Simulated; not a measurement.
**SiH₄ (triplet): one geometry, many settings at scale of all distances = 1.519**

What do other methods and options give for SiH₄ (triplet) at this geometry, and how long do they take?

Program: an electronic-structure code, Gaussian basis. Level of theory: the settings change from run to run. These are calculated values, not measurements.

14 further runs of the same task are left out: 12 that didn't finish, 2 set aside as unsound or not needed.

## 1. What is computed

The geometry derives from a PBE0/def2-TZVP stationary point (not a proven minimum). All distances are scaled together.

5 atoms, charge 0, spin multiplicity 3.

Atoms are counted from 1 here; the program's logs count them from 0.

No contacts short enough for the rule that draws bonds.

## 2. CASCI(2,5)/6-31G

The input, in.yaml:

```yaml
crystal:
  periodic: [false, false, false]
  atoms:
    - {symbol: Si, position_ang: [0.000000, 0.000000, 0.000000]}
    - {symbol: H, position_ang: [-0.017506, 1.648277, 1.636838]}
    - {symbol: H, position_ang: [-0.025059, -1.636923, 1.648095]}
    - {symbol: H, position_ang: [0.025059, 1.636923, -1.648095]}
    - {symbol: H, position_ang: [0.017506, -1.648277, -1.636838]}
basis:
  gaussian: {orbitals: 6-31G}
magnetization: {spin_polarized: false, initial_magnetization: 2}
correlation: {active_space: {window: {electrons: 2, orbitals: 5}, fixed_orbitals: true}}
accuracy: high
```

On the command line:

```
$ dft run in.yaml --threads 1 --pin off --events-out ev --progress --plain --max-ram 2393MiB
```

The program printed:

```text
Functional definition: HF
  name "HF"
  cite "Fock, Z. Phys. 61, 126 (1930) doi:10.1007/BF01340294"
  parent pbe
  exchange = exact_x
  correlation = 0
454 factors; integrals over basis functions are off by at most 3.3e-9 eV
mean field evaluation 1: about -7911.9581 eV, gradient 7.7e0 eV
mean field evaluation 2: about -7911.9600 eV, gradient 7.7e0 eV
mean field evaluation 4: about -7912.4383 eV, gradient 2.8e-1 eV
mean field evaluation 8: about -7912.4393 eV, gradient 1.1e-4 eV
mean field evaluation 16: about -7912.4393 eV, gradient 9.6e-6 eV
mean field evaluation 32: about -7913.3653 eV, gradient 2.0e-8 eV
mean field -7913.36529411 eV, -290.8108106868 hartree, gradient 2.0e-8 eV, S^2 2.000000; 3 other end points of the search recorded, 0 dependent functions left out
reference -7913.36529411 eV, -290.8108106868 hartree; 10, 8 occupied and 11, 13 virtual orbitals, 454 factors
state -7913.36529444 eV, -290.8108106989 hartree
Total energy: -7913.36529444 eV, -290.8108106989 hartree
```

It took 0.21 s on 1 thread of Arm Neoverse V1, shared host.

From the report: 17 determinants; active occupations 1.00, 1.00, 0.00, 0.00, 0.00. With so small a space the active step adds no correlation: the energy is the mean field's.

## 3. BCCD(T) on ROHF/6-31G

in.yaml: that of step 2 with these lines changed.

```diff
@@ -11,3 +11,3 @@
 magnetization: {spin_polarized: false, initial_magnetization: 2}
-correlation: {active_space: {window: {electrons: 2, orbitals: 5}, fixed_orbitals: true}}
-accuracy: high
+correlation: {method: bccd_t, electrons: all}
+output: {forces: true}
```

The command is unchanged.

The program printed:

```text
Functional definition: HF
  name "HF"
  cite "Fock, Z. Phys. 61, 126 (1930) doi:10.1007/BF01340294"
  parent pbe
  exchange = exact_x
  correlation = 0
268 factors; integrals over basis functions are off by at most 1.6e-4 eV
mean field evaluation 1: about -7911.9584 eV, gradient 7.7e0 eV
mean field evaluation 2: about -7911.9599 eV, gradient 7.7e0 eV
mean field evaluation 4: about -7912.4383 eV, gradient 2.8e-1 eV
mean field evaluation 8: about -7912.4391 eV, gradient 8.1e-5 eV
mean field evaluation 16: about -7912.4391 eV, gradient 1.2e-5 eV
mean field evaluation 32: about -7913.3650 eV, gradient 8.3e-2 eV
mean field evaluation 64: about -7911.0611 eV, gradient 1.8e-1 eV
mean field evaluation 96: about -7909.6261 eV, gradient 1.0e-1 eV
mean field evaluation 128: about -7910.5749 eV, gradient 2.8e0 eV
mean field evaluation 160: about -7909.6215 eV, gradient 4.0e0 eV
mean field -7913.36515540 eV, -290.8108055893 hartree, gradient 2.0e-6 eV, S^2 2.000000; 6 other end points of the search recorded, 0 dependent functions left out
mean field evaluation 192: about -7914.9404 eV, gradient 5.4e-1 eV
mean field evaluation 224: about -7914.9446 eV, gradient 2.2e-6 eV
mean field evaluation 256: about -7913.9429 eV, gradient 5.3e-4 eV
mean field evaluation 288: about -7912.4391 eV, gradient 3.3e-7 eV
determinant -7913.36515540 eV, -290.8108055893 hartree, with singles and doubles -7917.07958504 eV, -290.9473083609 hartree
determinant -7912.43911633 eV, -290.7767742813 hartree, with singles and doubles -7917.16309986 eV, -290.9503774740 hartree
determinant -7911.06435444 eV, -290.7262527138 hartree, with singles and doubles -7916.02568097 eV, -290.9085781009 hartree
determinant -7911.05138805 eV, -290.7257762076 hartree, with singles and doubles -7916.02464619 eV, -290.9085400734 hartree
determinant -7913.36515540 eV, -290.8108055893 hartree, with singles and doubles -7917.13006654 eV, -290.9491635218 hartree
determinant -7912.43911633 eV, -290.7767742813 hartree, with singles and doubles -7917.16357727 eV, -290.9503950184 hartree
unrestricted determinant -7914.94459198 eV, -290.8688488133 hartree, S^2 2.8122
reference -7912.43911633 eV, -290.7767742813 hartree; 10, 8 occupied and 11, 13 virtual orbitals, 268 factors
second order -2.53747258 eV of doubles, -0.73043218 eV of singles
cycle   1  -4.77476264 eV  change   -5.0e-2 eV  update   2.6e-2
cycle   2  -4.76275637 eV  change    1.2e-2 eV  update   1.2e-2
cycle   3  -4.74546876 eV  change    1.7e-2 eV  update   9.3e-3
cycle   4  -4.72727506 eV  change    1.8e-2 eV  update   4.6e-3
cycle   5  -4.72143276 eV  change    5.8e-3 eV  update   1.3e-3
cycle   6  -4.71988390 eV  change    1.5e-3 eV  update   4.7e-4
cycle   7  -4.71948020 eV  change    4.0e-4 eV  update   2.2e-4
cycle   8  -4.71936378 eV  change    1.2e-4 eV  update   1.2e-4
cycle   9  -4.71938348 eV  change   -2.0e-5 eV  update   6.1e-5
cycle  10  -4.71936514 eV  change    1.8e-5 eV  update   2.1e-5
cycle  11  -4.71935619 eV  change    8.9e-6 eV  update   6.6e-6
cycle  12  -4.71935556 eV  change    6.3e-7 eV  update   1.8e-6
perturbative correction -0.06327878 eV, -0.0023254522 hartree
the calculation of the forces begins
Total energy: -7917.22175067 eV, -290.9525328516 hartree
Atom 0 at     0.000000     0.000000     0.000000 Å, force     0.000000     0.000000    -0.000000 eV/Å
Atom 1 at    -0.017506     1.648277     1.636838 Å, force     0.006809    -0.641108    -0.636659 eV/Å
Atom 2 at    -0.025059    -1.636923     1.648095 Å, force     0.009747     0.636692    -0.641038 eV/Å
Atom 3 at     0.025059     1.636923    -1.648095 Å, force    -0.009747    -0.636692     0.641038 eV/Å
Atom 4 at     0.017506    -1.648277    -1.636838 Å, force    -0.006809     0.641108     0.636659 eV/Å
Dipole moment:     0.000000    -0.000000    -0.000000 e Å
```

Run time: 2 s. Hardware: 1 thread of Arm Neoverse V1, shared host.

From the report: correlation -4.7826 eV; largest double amplitude 0.15.

## 4. BCCD on UHF/6-31G*

in.yaml: that of step 3 with these lines changed.

```diff
@@ -9,5 +9,5 @@
 basis:
-  gaussian: {orbitals: 6-31G}
-magnetization: {spin_polarized: false, initial_magnetization: 2}
-correlation: {method: bccd_t, electrons: all}
+  gaussian: {orbitals: "6-31G*"}
+magnetization: {spin_polarized: true, initial_magnetization: 2}
+correlation: {method: bccd, electrons: valence}
 output: {forces: true}
```

The command is unchanged.

The program printed:

```text
Functional definition: HF
  name "HF"
  cite "Fock, Z. Phys. 61, 126 (1930) doi:10.1007/BF01340294"
  parent pbe
  exchange = exact_x
  correlation = 0
293 factors; integrals over basis functions are off by at most 2.8e-4 eV
mean field evaluation 1: about -7912.3622 eV, gradient 8.3e0 eV
mean field evaluation 2: about -7912.3728 eV, gradient 8.3e0 eV
mean field evaluation 4: about -7914.4483 eV, gradient 3.7e0 eV
mean field evaluation 8: about -7915.0956 eV, gradient 2.0e-1 eV
mean field evaluation 16: about -7913.0148 eV, gradient 6.0e0 eV
mean field evaluation 32: about -7914.4542 eV, gradient 4.0e-1 eV
mean field evaluation 64: about -7914.0706 eV, gradient 6.6e-4 eV
mean field evaluation 96: about -7908.7693 eV, gradient 6.6e0 eV
mean field evaluation 128: about -7914.4443 eV, gradient 2.1e0 eV
mean field evaluation 160: about -7914.2032 eV, gradient 3.8e-1 eV
mean field evaluation 192: about -7914.1553 eV, gradient 2.8e-1 eV
mean field evaluation 224: about -7914.1730 eV, gradient 3.0e-1 eV
mean field evaluation 256: about -7908.8152 eV, gradient 1.7e1 eV
mean field -7915.09676552 eV, -290.8744410877 hartree, gradient 6.0e-7 eV, S^2 2.811481; 9 other end points of the search recorded, 0 dependent functions left out
determinant -7915.09676552 eV, -290.8744410877 hartree, with singles and doubles -7917.91726548 eV, -290.9780925493 hartree
determinant -7914.45709864 eV, -290.8509337634 hartree, with singles and doubles -7916.68123034 eV, -290.9326690958 hartree
determinant -7914.07055870 eV, -290.8367286827 hartree, with singles and doubles -7916.32205023 eV, -290.9194694700 hartree
5 core orbitals not correlated: weight in the atoms' cores, before any rotation towards them, 1.000 or more for the frozen orbitals, at most 0.000 for the correlated occupied ones
reference -7915.09676552 eV, -290.8744410877 hartree; 5, 3 occupied and 17, 19 virtual orbitals, 293 factors
second order -1.58109846 eV of doubles, -0.00000000 eV of singles
cycle   1  -2.86330138 eV  change   -4.3e-2 eV  update   2.8e-2
cycle   2  -2.82717566 eV  change    3.6e-2 eV  update   1.2e-2
cycle   3  -2.81308356 eV  change    1.4e-2 eV  update   5.6e-3
cycle   4  -2.81710300 eV  change   -4.0e-3 eV  update   2.5e-3
cycle   5  -2.82506521 eV  change   -8.0e-3 eV  update   1.5e-3
cycle   6  -2.82913222 eV  change   -4.1e-3 eV  update   6.5e-4
cycle   7  -2.82976218 eV  change   -6.3e-4 eV  update   1.9e-4
cycle   8  -2.82983813 eV  change   -7.6e-5 eV  update   6.4e-5
cycle   9  -2.82985112 eV  change   -1.3e-5 eV  update   2.3e-5
cycle  10  -2.82985037 eV  change    7.5e-7 eV  update   1.1e-5
cycle  11  -2.82985422 eV  change   -3.8e-6 eV  update   6.1e-6
cycle  12  -2.82985647 eV  change   -2.2e-6 eV  update   3.3e-6
cycle  13  -2.82985651 eV  change   -3.8e-8 eV  update   1.7e-6
cycle  14  -2.82985608 eV  change    4.2e-7 eV  update   6.4e-7
cycle  15  -2.82985580 eV  change    2.8e-7 eV  update   2.4e-7
the calculation of the forces begins
Total energy: -7917.92662132 eV, -290.9784363702 hartree
Atom 0 at     0.000000     0.000000     0.000000 Å, force    -0.000000    -0.000000     0.000000 eV/Å
Atom 1 at    -0.017506     1.648277     1.636838 Å, force     0.007718    -0.726642    -0.721599 eV/Å
Atom 2 at    -0.025059    -1.636923     1.648095 Å, force     0.011047     0.721637    -0.726562 eV/Å
Atom 3 at     0.025059     1.636923    -1.648095 Å, force    -0.011047    -0.721637     0.726562 eV/Å
Atom 4 at     0.017506    -1.648277    -1.636838 Å, force    -0.007718     0.726642     0.721599 eV/Å
Dipole moment:     0.000000     0.000000     0.000000 e Å
```

Run time: 1.6 s. Hardware: 1 thread of Arm Neoverse V1, shared host.

From the report: ⟨S²⟩ of the determinant 2.811 (pure triplet: 2.00); correlation -2.8299 eV; largest double amplitude 0.14. The determinant is far from a pure spin state, so its energy mixes those of several spin states (harmless only where they are near-degenerate, as at dissociation).

[end of part 1 of 2]
